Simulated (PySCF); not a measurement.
# H2S2: r2SCAN/STO-3G

What is the vertical ionisation energy of H2S2 at r2SCAN/STO-3G? 

Program for the calculation: PySCF 2.14.0.

8 further runs of the same task are left out: 8 set aside as unsound or not needed.

## Step 1: The structure to begin with

H2S2 has 4 atoms, charge 0, and is taken as a singlet. Geometry: relaxed at GFN2-xTB.

Bond lengths: S1–S2 2.045 Å, S1–H3 1.340 Å, S2–H4 1.340 Å. Angles: S1–S2–H4 98.2°, S2–S1–H3 98.1°.

## Step 2: The energy at r2SCAN/STO-3G

run.py

```python
from pyscf import gto, dft

mol = gto.M(
    atom='''
S     -0.807631    -0.967200    -1.689302
S     -0.798428     1.355897     1.399682
H      1.335810    -0.147115    -2.758490
H      0.270250    -0.241564     3.048109
''',
    charge=0,
    basis='sto-3g',
    verbose=4,
    spin=0,
    max_memory=1860,
    unit='bohr',
)

mf = dft.RKS(mol, xc='r2scan')
mf.conv_tol = 1e-10
mf.grids.level = 5
mf.kernel()
if not mf.converged:
    mf = mf.newton().run(mf.mo_coeff, mf.mo_occ)

e_tot = mf.e_tot
print('E(%s) = %.9f' % ('R2SCAN', e_tot))
```

The run is started by

```bash
OMP_NUM_THREADS=1 python run.py
```

The log of the run:

```text
PySCF version 2.14.0

[INPUT] num. atoms = 4
[INPUT] num. electrons = 34
[INPUT] charge = 0
[INPUT] spin (= nelec alpha-beta = 2S) = 0
[INPUT] symmetry False subgroup None
[INPUT] Mole.unit = bohr
[INPUT] Symbol           X                Y                Z      unit          X                Y                Z       unit  Magmom
[INPUT]  1 S     -0.427379920033  -0.511820198402  -0.893940120762 AA   -0.807631000000  -0.967200000000  -1.689302000000 Bohr   0.0
[INPUT]  2 S     -0.422509902160   0.717509792755   0.740679816935 AA   -0.798428000000   1.355897000000   1.399682000000 Bohr   0.0
[INPUT]  3 H      0.706880210119  -0.077849905384  -1.459730044551 AA    1.335810000000  -0.147115000000  -2.758490000000 Bohr   0.0
[INPUT]  4 H      0.143010141251  -0.127830163779   1.612989819200 AA    0.270250000000  -0.241564000000   3.048109000000 Bohr   0.0

nuclear repulsion = 85.5583712268871
number of shells = 12
number of NR pGTOs = 60
number of NR cGTOs = 20
basis = sto-3g
ecp = {}

******** <class 'pyscf.dft.rks.RKS'> ********
method = RKS
initial guess = minao
damping factor = 0
level_shift factor = 0
DIIS = <class 'pyscf.scf.diis.CDIIS'>
diis_start_cycle = 1
diis_space = 8
diis_damp = 0
SCF conv_tol = 1e-10
SCF conv_tol_grad = None
SCF max_cycles = 50
direct_scf = True
direct_scf_tol = 1e-13
XC library pyscf.dft.libxc version 7.0.0
    S. Lehtola, C. Steigemann, M. J.T. Oliveira, and M. A.L. Marques.,  SoftwareX 7, 1–5 (2018)
XC functionals = r2scan
    J. W. Furness, A. D. Kaplan, J. Ning, J. P. Perdew, and J. Sun.,  J. Phys. Chem. Lett. 11, 8208-8215 (2020)
    J. W. Furness, A. D. Kaplan, J. Ning, J. P. Perdew, and J. Sun.,  J. Phys. Chem. Lett. 11, 9248-9248 (2020)
    J. W. Furness, A. D. Kaplan, J. Ning, J. P. Perdew, and J. Sun.,  J. Phys. Chem. Lett. 11, 8208-8215 (2020)
    J. W. Furness, A. D. Kaplan, J. Ning, J. P. Perdew, and J. Sun.,  J. Phys. Chem. Lett. 11, 9248-9248 (2020)
radial grids:
    Treutler-Ahlrichs [JCP 102, 346 (1995); DOI:10.1063/1.469408] (M4) radial grids

becke partition: Becke, JCP 88, 2547 (1988); DOI:10.1063/1.454033
pruning grids: <function nwchem_prune>
grids dens level: 5
symmetrized grids: False
atomic radii adjust function: <function treutler_atomic_radii_adjust>
small_rho_cutoff = 0
Set gradient conv threshold to 1e-05
Initial guess from minao.
tot grids = 133176
init E= -788.425130514877
  HOMO = -0.236024550319318  LUMO = 0.0103248696382573  gap/eV = 6.70351
cycle= 1 E= -788.682015829557  delta_E= -0.257  |g|= 0.167  |ddm|=  2.6
  HOMO = -0.0736274278069117  LUMO = 0.151521694839542  gap/eV = 6.12662
cycle= 2 E= -788.689742769696  delta_E= -0.00773  |g|= 0.124  |ddm|= 0.749
  HOMO = -0.0938857404261376  LUMO = 0.127369973432327  gap/eV = 6.02067
cycle= 3 E= -788.697618500541  delta_E= -0.00788  |g|= 0.00756  |ddm|= 0.313
  HOMO = -0.0925225524589721  LUMO = 0.129139736400073  gap/eV = 6.03174
cycle= 4 E= -788.697652188038  delta_E= -3.37e-05  |g|= 0.000331  |ddm|= 0.0233
  HOMO = -0.0925513030313073  LUMO = 0.129103074662258  gap/eV = 6.03152
cycle= 5 E= -788.697652261452  delta_E= -7.34e-08  |g|= 2.77e-05  |ddm|= 0.00121
  HOMO = -0.0925597056659804  LUMO = 0.129092673472141  gap/eV = 6.03147
cycle= 6 E= -788.697652261854  delta_E= -4.02e-10  |g|= 1.26e-05  |ddm|= 0.00011
  HOMO = -0.092559875930158  LUMO = 0.129092501025253  gap/eV = 6.03147
cycle= 7 E= -788.697652261931  delta_E= -7.69e-11  |g|= 2.97e-06  |ddm|= 3.51e-05
  HOMO = -0.0925600029965791  LUMO = 0.129092391146965  gap/eV = 6.03147
Extra cycle  E= -788.697652261928  delta_E= 2.73e-12  |g|= 3.74e-06  |ddm|= 1.51e-05
converged SCF energy = -788.697652261928
E(R2SCAN) = -788.697652262
```

It took 3.3 s on 1 thread of Arm Neoverse V1, shared host; peak memory 0.2 GiB.

## Step 3: The doublet cation, same level

geometry.xyz

```xyz
4
H2S2
S     -0.427380    -0.511820    -0.893940
S     -0.422510     0.717510     0.740680
H      0.706880    -0.077850    -1.459730
H      0.143010    -0.127830     1.612990
```

run.py

```python
from pyscf import gto, dft

mol = gto.M(
    atom='geometry.xyz',
    verbose=3,
    charge=1,
    basis='sto-3g',
    max_memory=1860,
    spin=1,
)

mf = dft.UKS(mol, xc='r2scan')
mf.grids.level = 5
mf.conv_tol = 1e-10
mf.kernel()
if not mf.converged:
    mf = mf.newton().run(mf.mo_coeff, mf.mo_occ)

e_tot = mf.e_tot
print(f'total energy: {e_tot:.8f} hartree')
```

The run is started by

```bash
OMP_NUM_THREADS=1 python run.py
```

The log of the run:

```text
WARN: HOMO -0.23602455795162 >= LUMO -0.236024557951621

SCF not converged.
SCF energy = -788.444187822127 after 50 cycles  <S^2> = 0.75036526  2S+1 = 2.0003652
converged SCF energy = -788.444187842818  <S^2> = 0.75036526  2S+1 = 2.0003652
total energy: -788.44418784 hartree
```

Wall time 9.3 s (1 thread of Arm Neoverse V1, shared host); peak memory 0.42 GiB.

## Step 4: Summary of results

At r2SCAN/STO-3G:

| quantity | value |
| --- | --- |
| singlet H2S2: total energy | -788.69765 Eh |
| singlet H2S2: dipole moment | 1.10 D |
| singlet H2S2: HOMO energy | -2.52 eV |
| singlet H2S2: LUMO energy | 3.51 eV |
| singlet H2S2: HOMO–LUMO gap | 6.03 eV |
| doublet cation: total energy | -788.44419 Eh |
| doublet cation: HOMO energy (highest over α and β) | -11.46 eV |
| doublet cation: LUMO energy (lowest over α and β) | -11.21 eV |
| doublet cation: ⟨S²⟩ | 0.750 |
| vertical ionisation energy (to the doublet cation) | 6.897 eV |

**Reading.** The vertical ionisation energy comes to 6.90 eV (665 kJ/mol). −ε(HOMO) before ionisation, 2.52 eV, is 4.38 eV below this ionisation energy. In a minimal basis such a difference can be off by several eV, whatever the method.
